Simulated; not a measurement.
Zinc-blende AlAs, relaxed (plane waves) with several semilocal functionals. Each gives its own volume and its own bulk modulus:

```
level       V0 (Å³/atom)  bulk modulus B0 (GPa)   ln V0   ln B0
----------  ------------  ---------------------  ------  ------
LDA               22.296                   75.5  3.1044  4.3241
PBE-D4            22.712                   73.5  3.1229  4.2973
PBE-D3(BJ)        22.722                   73.0  3.1233  4.2905
PBEsol            22.842                   72.1  3.1286  4.2781
revPBE            23.894                   64.4  3.1736  4.1651
BLYP              24.338                   59.5  3.1920  4.0860
```

### Question
Fit a straight line to ln B0 against ln V0. What does it predict for PBE, whose volume is 23.498 Å³/atom?

### Answer
With x = ln V0 and y = ln B0: means 3.14080 and 4.24018; Σ(Δx Δy) = -0.0158, Σ(Δx²) = 0.00580, so the slope is -2.72. At x = 3.1569 the line gives y = 4.24018 + (-2.72) × (3.1569 − 3.14080) = 4.1964, or 66.4 GPa. The run with PBE gives 67.1 GPa, +1.1 % from the line. The rows used scatter about it by up to 1.5 %, while the largest value lies 27 % above the smallest. For comparison, PBE's own equation of state has B′ = 4.3, the slope −d ln B/d ln V at a fixed functional.

Measured: 75 GPa (measured, 0 K value with the zero-point phonon effect removed; as tabulated in Mejia-Rodriguez and Trickey (2018), arXiv:1807.09216).

The program's density-functional and Hartree–Fock values are scalar-relativistic unless marked +SOC, with PAW data made under PBE.

The program is an electronic-structure code.
